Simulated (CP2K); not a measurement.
# PN (phosphorus nitride): HF/aug-cc-pVTZ

What is the vertical singlet–triplet gap of PN (phosphorus nitride) at HF/aug-cc-pVTZ? 

Program for the calculation: CP2K 2026.2.

3 further runs of the same task are left out: 3 that didn't finish.

**Experimental background.**

NIST CCCBDB quotes, for the gas: dipole moment 2.75 D.

How close the calculation comes is told below.

## (1) The molecule

The species is PN (2 atoms), meant as a singlet with charge 0. As SMILES, `N#P`. The bond length is the measured one.

Bond lengths: N1–P2 1.491 Å.

## (2) A single-point energy at HF/aug-cc-pVTZ

qs.inp reads:

```
&GLOBAL
    PROJECT qs
    RUN_TYPE ENERGY
    PRINT_LEVEL MEDIUM
&END GLOBAL

&FORCE_EVAL
    METHOD QS
    &DFT
        BASIS_SET_FILE_NAME ./aug_cc_pvtz.basis
        POTENTIAL_FILE_NAME POTENTIAL
        &QS
            METHOD GAPW
            EPS_DEFAULT 1.0E-10
        &END QS
        &MGRID
            CUTOFF 280
            REL_CUTOFF 50
            NGRIDS 4
        &END MGRID
        &POISSON
            PERIODIC NONE
            POISSON_SOLVER MULTIPOLE
        &END POISSON
        &SCF
            SCF_GUESS ATOMIC
            EPS_SCF 1.0E-07
            MAX_SCF 100
            ADDED_MOS 3
            &DIAGONALIZATION
                ALGORITHM STANDARD
            &END DIAGONALIZATION
            &MIXING
                METHOD DIRECT_P_MIXING
                ALPHA 0.4
            &END MIXING
        &END SCF
        # functional
        &XC
            &XC_FUNCTIONAL NONE
            &END XC_FUNCTIONAL
            &HF
                FRACTION 1
                &SCREENING
                    EPS_SCHWARZ 1.0E-10
                &END SCREENING
                &MEMORY
                    MAX_MEMORY 1050
                &END MEMORY
            &END HF
        &END XC
        &PRINT
            &MOMENTS
                PERIODIC F
                REFERENCE COM
                MAX_MOMENT 1
            &END MOMENTS
            &MO ON
                ENERGIES T
                OCCUPATION_NUMBERS T
                NDIGITS 6
                &EACH
                    QS_SCF 0
                &END EACH
                ADD_LAST NUMERIC
            &END MO
            &LOWDIN ON
            &END LOWDIN
            &HIRSHFELD OFF
            &END HIRSHFELD
        &END PRINT
    &END DFT
    &SUBSYS
        &CELL
            ABC 8.6 8.6 10.1
            PERIODIC NONE
        &END CELL
        &COORD
            UNIT bohr
            N      0.0000000     0.0000000     0.0000000
            P      0.0000000     0.0000000     2.8173284
        &END COORD
        &TOPOLOGY
            &CENTER_COORDINATES
            &END CENTER_COORDINATES
        &END TOPOLOGY
        &KIND N
            BASIS_SET aug-cc-pVTZ
            POTENTIAL ALL
            LEBEDEV_GRID 194
            RADIAL_GRID 100
        &END KIND
        &KIND P
            BASIS_SET aug-cc-pVTZ
            POTENTIAL ALL
            LEBEDEV_GRID 194
            RADIAL_GRID 100
        &END KIND
    &END SUBSYS
&END FORCE_EVAL
```

On the command line:

```bash
$ OMP_NUM_THREADS=1 cp2k.psmp -i qs.inp > qs.out 2>&1
```

The program printed:

```text
CP2K| version string:                                       CP2K version 2026.2
[...]
 GLOBAL| Method name                                                        CP2K
[...]
 GLOBAL| Run type                                                         ENERGY
[...]
 DFT| Spin restricted Kohn-Sham (RKS) calculation                            RKS
 DFT| Multiplicity                                                             1
[...]
 DFT| Charge                                                                   0
[...]
 QS| Method:                                                                GAPW
[...]
 QS| Density cutoff [a.u.]:                                                140.0
[...]
 QS| Relative density cutoff [a.u.]:                                        25.0
[...]
                             - Atoms:                                          2
[...]
                             - Spherical basis functions:                     96
[...]
 Number of electrons:                                                         22
[...]
     1 P_Mix/Diag. 0.40E+00   18.2     0.84518169      -395.1605511294 -3.95E+02
[...]
    18 DIIS/Diag.  0.43E-07    0.4     0.00000002      -395.1767546308 -5.68E-14
  *** SCF run converged in    18 steps ***
[...]
  Overlap energy of the core charge distribution:               0.00000202142029
  Self energy of the core charge distribution:               -195.40731662486505
  Core Hamiltonian energy:                                   -201.63985433680048
  Hartree energy:                                              32.62537854407346
  Exchange-correlation energy:                                  0.00000000000000
  Hartree-Fock Exchange energy:                               -29.12661757334099
[...]
                     Mulliken Population Analysis
 #  Atom  Element  Kind  Atomic population                           Net charge
       1     N        1          7.481709                             -0.481709
       2     P        2         14.518291                              0.481709
 # Total charge                             22.000000                  0.000000
[...]
  Dipole moment [Debye]
    X=  0.1843784E-09 Y=  0.1843690E-09 Z=  0.3241132E+01  Total=      3.2411319
 ENERGY| Total FORCE_EVAL ( QS ) energy [hartree]           -395.176754630776486
[...]
```

It took 26 s on 1 thread of Arm Neoverse V1, shared host; peak memory 0.55 GiB.

## (3) The triplet

job.inp reads:

```
&GLOBAL
  PROJECT job
  RUN_TYPE ENERGY
  PRINT_LEVEL MEDIUM
&END

&FORCE_EVAL
  METHOD QUICKSTEP
  &DFT
    BASIS_SET_FILE_NAME ./aug_cc_pvtz.basis
    POTENTIAL_FILE_NAME POTENTIAL
    CHARGE 0
    MULTIPLICITY 3
    UKS T
    # Quickstep
    &QS
      METHOD GAPW
      EPS_DEFAULT 1.0E-10
    &END
    &MGRID
      CUTOFF 280
      REL_CUTOFF 50
      NGRIDS 4
    &END
    # no periodic images
    &POISSON
      PERIODIC NONE
      POISSON_SOLVER MULTIPOLE
    &END
    &SCF
      SCF_GUESS ATOMIC
      EPS_SCF 1.0E-06
      MAX_SCF 40
      &OT ON
        MINIMIZER CG
        PRECONDITIONER FULL_SINGLE_INVERSE
        LINESEARCH 3PNT
      &END
      &OUTER_SCF
        EPS_SCF 1.0E-06
        MAX_SCF 10
      &END
    &END
    &XC
      &XC_FUNCTIONAL NONE
      &END
      # exact exchange
      &HF
        FRACTION 1
        &SCREENING
          EPS_SCHWARZ 1.0E-10
          SCREEN_ON_INITIAL_P F
        &END
        &INTERACTION_POTENTIAL
          POTENTIAL_TYPE COULOMB
        &END
        &MEMORY
          MAX_MEMORY 1050
        &END
      &END
    &END
    &PRINT
      &MOMENTS
        PERIODIC F
        REFERENCE COM
        MAX_MOMENT 1
      &END
      &MO_CUBES
        NLUMO 1
        NHOMO -1
        WRITE_CUBE F
      &END
      &LOWDIN ON
      &END
      &HIRSHFELD OFF
      &END
      &MO_MOLDEN ON
        NDIGITS 8
        NLUMO 1
      &END
    &END
  &END
  &SUBSYS
    &CELL
      ABC [angstrom] 8.6 8.6 10.1
      PERIODIC NONE
    &END
    &COORD
      N      0.000000     0.000000     0.000000
      P      0.000000     0.000000     1.490866
    &END
    &TOPOLOGY
      &CENTER_COORDINATES
      &END
    &END
    &KIND N
      BASIS_SET aug-cc-pVTZ
      POTENTIAL ALL
      LEBEDEV_GRID 194
      RADIAL_GRID 100
    &END
    &KIND P
      BASIS_SET aug-cc-pVTZ
      POTENTIAL ALL
      LEBEDEV_GRID 194
      RADIAL_GRID 100
    &END
  &END
&END
```

On the command line:

```bash
$ OMP_NUM_THREADS=1 cp2k.psmp -i job.inp > job.out 2>&1
```

The program printed:

```text
CP2K| version string:                                       CP2K version 2026.2
[...]
 GLOBAL| Method name                                                        CP2K
[...]
 GLOBAL| Run type                                                         ENERGY
[...]
 DFT| Spin unrestricted (spin-polarized) Kohn-Sham calculation               UKS
 DFT| Multiplicity                                                             3
[...]
 DFT| Charge                                                                   0
[...]
 QS| Method:                                                                GAPW
[...]
 QS| Density cutoff [a.u.]:                                                140.0
[...]
 QS| Relative density cutoff [a.u.]:                                        25.0
[...]
                             - Atoms:                                          2
[...]
                             - Spherical basis functions:                     96
[...]
 Number of electrons:                                                         12
[...]
     1 OT CG       0.64E-01   18.7     0.61115598      -337.4781007838 -3.37E+02
[...]
    29 OT CG       0.40E-02    0.7     0.00000075      -395.0966506270 -1.23E-11
  *** SCF run converged in    29 steps ***
[...]
  Overlap energy of the core charge distribution:               0.00000202141937
  Self energy of the core charge distribution:               -195.40731662486505
  Core Hamiltonian energy:                                   -201.20533703053738
  Hartree energy:                                              32.40498464832079
  Exchange-correlation energy:                                  0.00000000000000
  Hartree-Fock Exchange energy:                               -29.29562573814401
[...]
                     Mulliken Population Analysis
 #  Atom  Element  Kind  Atomic population (alpha,beta) Net charge  Spin moment
       1     N        1         4.409229     2.966610    -0.375838     1.442619
       2     P        2         7.590771     7.033390     0.375838     0.557381
 # Total charge and spin       12.000000    10.000000    -0.000000     2.000000
[...]
  Dipole moment [Debye]
    X= -0.3094208E-03 Y=  0.3386563E-03 Z=  0.1557678E+01  Total=      1.5576776
[...]
 HOMO - LUMO gap [eV] :   10.724127
 ENERGY| Total FORCE_EVAL ( QS ) energy [hartree]           -395.096650627044255
[...]
```

Run time: 12 min. Hardware: 1 thread of Arm Neoverse V1, shared host; peak memory 0.57 GiB.

## (4) Summary of results

Level: HF/aug-cc-pVTZ.

| quantity | value |
| --- | --- |
| singlet: total energy | -395.17675 Eh |
| singlet: dipole moment | 3.24 D |
| singlet: HOMO energy | -12.02 eV |
| singlet: LUMO energy | 0.82 eV |
| singlet: HOMO–LUMO gap | 12.84 eV |
| triplet: total energy | -395.09665 Eh |
| triplet: dipole moment | 1.56 D |
| triplet: HOMO energy (highest over α and β) | -9.00 eV |
| triplet: LUMO energy (lowest over α and β) | -0.98 eV |
| triplet: ⟨S²⟩ | 2.202 |
| vertical energy of the triplet above the singlet | 2.180 eV |

**Reading.** At this shape the triplet lies 2.18 eV (210 kJ/mol) above the singlet. At HF/aug-cc-pVTZ: The measured dipole moment is 2.75 D (NIST CCCBDB); the computed value is 0.49 D (18 %) too high. ⟨S²⟩ (triplet) is 2.20 where a pure triplet has 2.00: the reference is spin-contaminated.
